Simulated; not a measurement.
# AlH5SSi: a spread of methods and bases

How do the results and run time of AlH5SSi respond when the settings are drawn wide?

Computed with an electronic-structure code, Gaussian basis. Level: the settings change from run to run.

### Step 1. The geometry

An earlier PBE0-D4 in a triple-zeta def2 set relaxation fixed the geometry.

SMILES `[AlH2][S][SiH3]`, 8 atoms, charge 0, spin multiplicity 1.

Atoms are counted from 1 here; the program's logs count them from 0.

Bond lengths: Al1–S2 2.180 Å, Al1–H4 1.582 Å, Al1–H5 1.578 Å, S2–Si3 2.141 Å, Si3–H6 1.483 Å, Si3–H7 1.485 Å, Si3–H8 1.484 Å. Angles: S2–Al1–H4 118.3°, S2–Al1–H5 117.2°, H4–Al1–H5 124.5°, Al1–S2–Si3 98.5°, S2–Si3–H6 106.6°, S2–Si3–H7 111.2°, S2–Si3–H8 111.2°, H6–Si3–H7 109.4°, H6–Si3–H8 109.4°, H7–Si3–H8 108.9°.

### Step 2. RPBE/def2-TZVPD

Set apart from the defaults: coordinates scaled by 0.92, D3(BJ) dispersion, high accuracy.

Contents of in.yaml:

```yaml
crystal:
  periodic: [false, false, false]
  atoms:
    - {symbol: Al, position_ang: [-0.511082, 1.177512, -1.114325]}
    - {symbol: S, position_ang: [0.740456, -0.389054, -1.090479]}
    - {symbol: Si, position_ang: [0.467421, -0.952709, 0.777248]}
    - {symbol: H, position_ang: [-1.241186, 1.496552, 0.103820]}
    - {symbol: H, position_ang: [-0.624581, 1.917156, -2.358510]}
    - {symbol: H, position_ang: [1.264976, -2.041916, 0.976573]}
    - {symbol: H, position_ang: [-0.834798, -1.295989, 1.004727]}
    - {symbol: H, position_ang: [0.823525, 0.036009, 1.649516]}
basis:
  gaussian: {orbitals: def2-TZVPD}
hamiltonian: {xc: {name: RPBE}, dispersion: d3bj}
accuracy: high
output: {forces: true}
```

The run is started by

```sh
> dft run in.yaml --threads 2 --pin off --events-out ev --progress --plain --max-ram 4352MiB
```

Log:

```text
Functional definition: RPBE
  name "RPBE"
  cite "Hammer, Hansen & Nørskov, Phys. Rev. B 59, 7413 (1999) doi:10.1103/PhysRevB.59.7413"
  cite "Perdew, Burke & Ernzerhof, Phys. Rev. Lett. 77, 3865 (1996) doi:10.1103/PhysRevLett.77.3865"
  parameter kappa = 0.804
  parameter beta = 0.06672455060314922
  exchange = rpbe_x(kappa = kappa, mu = beta*pi^2/3)
  correlation = pbe_c(beta = beta)
2980 factors; integrals over basis functions are off by at most 3.9e-9 eV
mean field evaluation 1: about -25386.8823 eV, gradient 2.8e1 eV
mean field evaluation 2: about -25387.2590 eV, gradient 2.8e1 eV
mean field evaluation 4: about -25389.6151 eV, gradient 1.5e0 eV
mean field evaluation 8: about -25389.6125 eV, gradient 5.2e-2 eV
mean field evaluation 16: about -25389.6126 eV, gradient 3.2e-6 eV
mean field -25389.61255038 eV, -933.0510515288 hartree, gradient 3.0e-8 eV, S^2 0.000000; 0 other end points of the search recorded, 0 dependent functions left out
the calculation of the forces begins
reference -25389.61255509 eV, -933.0510517022 hartree; 24, 24 occupied and 153, 153 virtual orbitals, 2980 factors
Total energy: -25391.10792740 eV, -933.1060056207 hartree
Atom 0 at    -0.511082     1.177512    -1.114325 Å, force    -0.890080     1.096884     0.018226 eV/Å
Atom 1 at     0.740456    -0.389054    -1.090479 Å, force     2.872118    -1.709701    -3.842507 eV/Å
Atom 2 at     0.467421    -0.952709     0.777248 Å, force    -0.249620    -0.098757     0.842468 eV/Å
Atom 3 at    -1.241186     1.496552     0.103820 Å, force    -1.202879     0.527629     2.005369 eV/Å
Atom 4 at    -0.624581     1.917156    -2.358510 Å, force    -0.213585     1.267497    -2.079461 eV/Å
Atom 5 at     1.264976    -2.041916     0.976573 Å, force     1.746329    -2.433571     0.536111 eV/Å
Atom 6 at    -0.834798    -1.295989     1.004727 Å, force    -2.841539    -0.779930     0.555839 eV/Å
Atom 7 at     0.823525     0.036009     1.649516 Å, force     0.779257     2.129949     1.963956 eV/Å
Dipole moment:    -0.060131     0.044485     0.063878 e Å
```

Wall time 12 s (2 threads of Intel Xeon at 2.80GHz, shared host); peak memory 0.73 GiB.

Largest force 5.093 eV/Å, dipole 0.47 D.

### Step 3. RPBE/def2-TZVP

Set apart from the defaults: charge +1, multiplicity 2, restricted open-shell orbitals, atoms shaken by 0.08 Å, relativity set to scalar.

Contents of in.yaml:

```yaml
crystal:
  periodic: [false, false, false]
  atoms:
    - {symbol: Al, position_ang: [-0.550309, 1.226382, -1.319770]}
    - {symbol: S, position_ang: [0.853016, -0.393713, -1.234713]}
    - {symbol: Si, position_ang: [0.518304, -0.960460, 0.877445]}
    - {symbol: H, position_ang: [-1.308636, 1.673667, 0.026660]}
    - {symbol: H, position_ang: [-0.506835, 1.935826, -2.518512]}
    - {symbol: H, position_ang: [1.442880, -2.182321, 1.120918]}
    - {symbol: H, position_ang: [-0.853184, -1.441611, 1.267889]}
    - {symbol: H, position_ang: [0.853294, -0.035372, 1.656545]}
basis:
  gaussian: {orbitals: def2-TZVP}
total_charge: 1
magnetization: {spin_polarized: false, initial_magnetization: 1}
hamiltonian: {xc: {name: RPBE}, pseudopotentials: {relativity: scalar}}
```

The command is unchanged.

Log:

```text
Functional definition: RPBE
  name "RPBE"
  cite "Hammer, Hansen & Nørskov, Phys. Rev. B 59, 7413 (1999) doi:10.1103/PhysRevB.59.7413"
  cite "Perdew, Burke & Ernzerhof, Phys. Rev. Lett. 77, 3865 (1996) doi:10.1103/PhysRevLett.77.3865"
  parameter kappa = 0.804
  parameter beta = 0.06672455060314922
  exchange = rpbe_x(kappa = kappa, mu = beta*pi^2/3)
  correlation = pbe_c(beta = beta)
992 factors; their error is unknown
mean field evaluation 1: about -25426.2529 eV, gradient 3.7e1 eV
mean field evaluation 2: about -25403.6838 eV, gradient 8.1e1 eV
mean field evaluation 4: about -25430.1473 eV, gradient 2.2e1 eV
mean field evaluation 8: about -25430.1160 eV, gradient 1.6e1 eV
mean field evaluation 16: about -25432.2513 eV, gradient 3.3e-1 eV
mean field evaluation 32: about -25432.1690 eV, gradient 2.0e0 eV
mean field evaluation 64: about -25420.4021 eV, gradient 3.1e1 eV
mean field -25432.24652711 eV, -934.6178212753 hartree, gradient 2.0e-5 eV, S^2 0.750000; 10 other end points of the search recorded, 0 dependent functions left out
reference -25432.24657633 eV, -934.6178230842 hartree; 24, 23 occupied and 117, 118 virtual orbitals, 992 factors
Total energy: -25432.24657633 eV, -934.6178230842 hartree
Relativity: scalar
```

Run time: 11 s. Hardware: 2 threads of Intel Xeon at 2.80GHz, shared host.

### Step 4. CCSD(T)/pcseg-2

Set apart from the defaults: atoms shaken by 0.15 Å, correlated electrons set to outside_noble_gas.

Contents of in.yaml:

```yaml
crystal:
  periodic: [false, false, false]
  atoms:
    - {symbol: Al, position_ang: [-0.641040, 1.030068, -1.439442]}
    - {symbol: S, position_ang: [1.028552, -0.377371, -1.285114]}
    - {symbol: Si, position_ang: [0.606154, -1.018255, 0.667217]}
    - {symbol: H, position_ang: [-1.194075, 1.448485, -0.083048]}
    - {symbol: H, position_ang: [-0.796930, 2.000275, -2.620085]}
    - {symbol: H, position_ang: [1.370044, -2.068541, 0.954797]}
    - {symbol: H, position_ang: [-0.850836, -1.359282, 1.164937]}
    - {symbol: H, position_ang: [0.917313, -0.138133, 1.440712]}
basis:
  gaussian: {orbitals: pcseg-2}
hamiltonian: {xc: {name: HF}}
correlation: {method: ccsd_t, electrons: outside_noble_gas}
```

Same command.

Log:

```text
Functional definition: HF
  name "HF"
  cite "Fock, Z. Phys. 61, 126 (1930) doi:10.1007/BF01340294"
  parent pbe
  exchange = exact_x
  correlation = 0
1046 factors; integrals over basis functions are off by at most 7.8e-4 eV
mean field evaluation 1: about -25340.5826 eV, gradient 1.7e1 eV
mean field evaluation 2: about -25340.8434 eV, gradient 1.8e1 eV
mean field evaluation 4: about -25342.2340 eV, gradient 2.3e0 eV
mean field evaluation 8: about -25342.2551 eV, gradient 8.6e-2 eV
mean field evaluation 16: about -25341.7860 eV, gradient 5.4e0 eV
mean field -25342.25511790 eV, -931.3106979854 hartree, gradient 6.8e-6 eV, S^2 0.000000; 0 other end points of the search recorded, 0 dependent functions left out
15 core orbitals not correlated: weight in the atoms' cores, before any rotation towards them, 1.000 or more for the frozen orbitals, at most 0.000 for the correlated occupied ones
reference -25342.25511790 eV, -931.3106979854 hartree; 9, 9 occupied and 148, 148 virtual orbitals, 1046 factors
second order -10.10165496 eV of doubles, -0.00000000 eV of singles
cycle   1  -11.07589848 eV  change   -9.7e-1 eV  update   7.8e-2
cycle   2  -11.45406759 eV  change   -3.8e-1 eV  update   2.4e-2
cycle   3  -11.49225022 eV  change   -3.8e-2 eV  update   9.1e-3
cycle   4  -11.48751266 eV  change    4.7e-3 eV  update   3.1e-3
cycle   5  -11.48655139 eV  change    9.6e-4 eV  update   1.2e-3
cycle   6  -11.48652536 eV  change    2.6e-5 eV  update   4.3e-4
cycle   7  -11.48656663 eV  change   -4.1e-5 eV  update   1.6e-4
cycle   8  -11.48661556 eV  change   -4.9e-5 eV  update   5.7e-5
cycle   9  -11.48661042 eV  change    5.1e-6 eV  update   1.7e-5
perturbative correction -0.39701204 eV, -0.0145899233 hartree
Total energy: -25354.13874036 eV, -931.7474130556 hartree
```

Wall time 13 s (2 threads of Intel Xeon at 2.80GHz, shared host); peak memory 1.3 GiB.

T1 0.011.

### Step 5. wPBEh/STO-3G

Set apart from the defaults: charge +1, multiplicity 2, atoms shaken by 0.15 Å.

Contents of in.yaml:

```yaml
crystal:
  periodic: [false, false, false]
  atoms:
    - {symbol: Al, position_ang: [-0.698655, 1.313651, -1.263772]}
    - {symbol: S, position_ang: [0.722173, -0.749876, -1.036825]}
    - {symbol: Si, position_ang: [0.288844, -1.029105, 0.627835]}
    - {symbol: H, position_ang: [-1.354064, 1.374617, -0.122168]}
    - {symbol: H, position_ang: [-0.736658, 2.049510, -2.520409]}
    - {symbol: H, position_ang: [1.281365, -2.248100, 1.298150]}
    - {symbol: H, position_ang: [-0.827373, -1.651292, 1.042207]}
    - {symbol: H, position_ang: [1.068834, 0.172130, 1.835049]}
basis:
  gaussian: {orbitals: STO-3G}
total_charge: 1
magnetization: {spin_polarized: true, initial_magnetization: 1}
hamiltonian: {xc: {name: wPBEh}}
output: {forces: true}
```

The command is unchanged.

Log:

```text
Functional definition: wPBEh
  name "wPBEh"
  cite "Heyd, Scuseria & Ernzerhof, J. Chem. Phys. 118, 8207 (2003) doi:10.1063/1.1564060"
  cite "Krukau, Vydrov, Izmaylov & Scuseria, J. Chem. Phys. 125, 224106 (2006) doi:10.1063/1.2404663"
  cite "Heyd & Scuseria, J. Chem. Phys. 120, 7274 (2004) doi:10.1063/1.1668634"
  cite "Ernzerhof & Perdew, J. Chem. Phys. 109, 3313 (1998) doi:10.1063/1.476928"
  cite "Perdew, Burke & Ernzerhof, Phys. Rev. Lett. 77, 3865 (1996) doi:10.1103/PhysRevLett.77.3865"
  parent pbe
  parameter a = 0.25
  parameter omega = 0.11/bohr
  exchange = wpbe_x - a*pbe_x_sr(omega) + a*exact_x_sr(omega)
  correlation = pbe_c
354 factors; integrals over basis functions are off by at most 3.1e-5 eV
63 factors; integrals over basis functions are off by at most 2.4e-7 eV
mean field evaluation 1: about -25078.2347 eV, gradient 1.6e1 eV
mean field evaluation 2: about -25075.5621 eV, gradient 2.5e1 eV
mean field evaluation 4: about -25080.4982 eV, gradient 2.5e0 eV
mean field evaluation 8: about -25080.5447 eV, gradient 1.3e-1 eV
mean field evaluation 16: about -25080.5456 eV, gradient 4.5e-4 eV
mean field evaluation 32: about -25080.4057 eV, gradient 1.0e0 eV
mean field -25080.54561419 eV, -921.6930511171 hartree, gradient 2.1e-6 eV, S^2 0.777661; 3 other end points of the search recorded, 0 dependent functions left out
the calculation of the forces begins
reference -25080.54563534 eV, -921.6930518943 hartree; 24, 23 occupied and 8, 9 virtual orbitals, 354 factors
Total energy: -25080.54563534 eV, -921.6930518943 hartree
Atom 0 at    -0.698655     1.313651    -1.263772 Å, force     3.137394    -2.261172    -4.468657 eV/Å
Atom 1 at     0.722173    -0.749876    -1.036825 Å, force     2.459555     5.513689   -14.872611 eV/Å
Atom 2 at     0.288844    -1.029105     0.627835 Å, force     3.438005    -4.533773    17.770203 eV/Å
Atom 3 at    -1.354064     1.374617    -0.122168 Å, force    -2.603207     0.202721     5.047421 eV/Å
Atom 4 at    -0.736658     2.049510    -2.520409 Å, force     0.352543     0.279210    -0.849867 eV/Å
Atom 5 at     1.281365    -2.248100     1.298150 Å, force    -1.647760     2.735386    -1.487508 eV/Å
Atom 6 at    -0.827373    -1.651292     1.042207 Å, force    -3.704892    -0.132535     0.915993 eV/Å
Atom 7 at     1.068834     0.172130     1.835049 Å, force    -1.431638    -1.803524    -2.054974 eV/Å
Dipole moment:    -0.279549     0.586608     0.029780 e Å
```

Run time: 1.7 s. Hardware: 2 threads of Intel Xeon at 2.80GHz, shared host.

Largest force 18.659 eV/Å, ⟨S²⟩ 0.778.

### Step 6. wB97X-V/STO-3G

Options: a grid of angular degree 23.

Contents of in.yaml:

```yaml
crystal:
  periodic: [false, false, false]
  atoms:
    - {symbol: Al, position_ang: [-0.555523, 1.279904, -1.211223]}
    - {symbol: S, position_ang: [0.804843, -0.422885, -1.185303]}
    - {symbol: Si, position_ang: [0.508066, -1.035553, 0.844835]}
    - {symbol: H, position_ang: [-1.349116, 1.626687, 0.112848]}
    - {symbol: H, position_ang: [-0.678892, 2.083866, -2.563598]}
    - {symbol: H, position_ang: [1.374974, -2.219474, 1.061493]}
    - {symbol: H, position_ang: [-0.907390, -1.408684, 1.092095]}
    - {symbol: H, position_ang: [0.895136, 0.039140, 1.792952]}
basis:
  gaussian: {orbitals: STO-3G, final_grid: {core_spheres: 8, valence_spheres: 7, degree: 23}}
hamiltonian: {xc: {name: wB97X-V}}
```

Launched as before.

Log:

```text
Functional definition: wB97X-V
  name "wB97X-V"
  cite "Mardirossian & Head-Gordon, Phys. Chem. Chem. Phys. 16, 9904 (2014) doi:10.1039/C3CP54374A"
  cite "Becke, J. Chem. Phys. 107, 8554 (1997) doi:10.1063/1.475007"
  cite "Vydrov & Van Voorhis, J. Chem. Phys. 133, 244103 (2010) doi:10.1063/1.3521275"
  parameter omega = 0.3/bohr
  parameter cx = 0.167
  parameter cx1 = 0.603
  parameter cx2 = 1.194
  parameter css0 = 0.556
  parameter css1 = -0.257
  parameter cos0 = 1.219
  parameter cos1 = -1.850
  parameter b = 6.0
  parameter c = 0.01
  exchange = spin_sum(e_x_unif_sr(omega)*poly(b97_u_x, 1 - cx, cx1, cx2)) + cx*exact_x_sr(omega) + exact_x_lr(omega)
  correlation = spin_sum(e_c_pw_same_spin*poly(b97_u_same, css0, css1))
      + integral(e_c_pw_opposite_spin*poly(b97_u_opposite, cos0, cos1)) + vv10(b, c)
354 factors; integrals over basis functions are off by at most 3.2e-5 eV
174 factors; integrals over basis functions are off by at most 2.6e-6 eV
mean field evaluation 1: about -25095.5033 eV, gradient 2.3e1 eV
mean field evaluation 2: about -25097.4156 eV, gradient 1.1e1 eV
mean field evaluation 4: about -25097.8189 eV, gradient 2.5e-1 eV
mean field evaluation 8: about -25097.7853 eV, gradient 1.5e-3 eV
mean field -25097.78528178 eV, -922.3265972156 hartree, gradient 5.0e-5 eV, S^2 0.000000; 0 other end points of the search recorded, 0 dependent functions left out
reference -25097.78528107 eV, -922.3265971893 hartree; 24, 24 occupied and 8, 8 virtual orbitals, 354 factors
Total energy: -25097.78528107 eV, -922.3265971893 hartree
```

Wall time 1 s (2 threads of Intel Xeon at 2.80GHz, shared host).

(Part 1 of 2 ends here.)
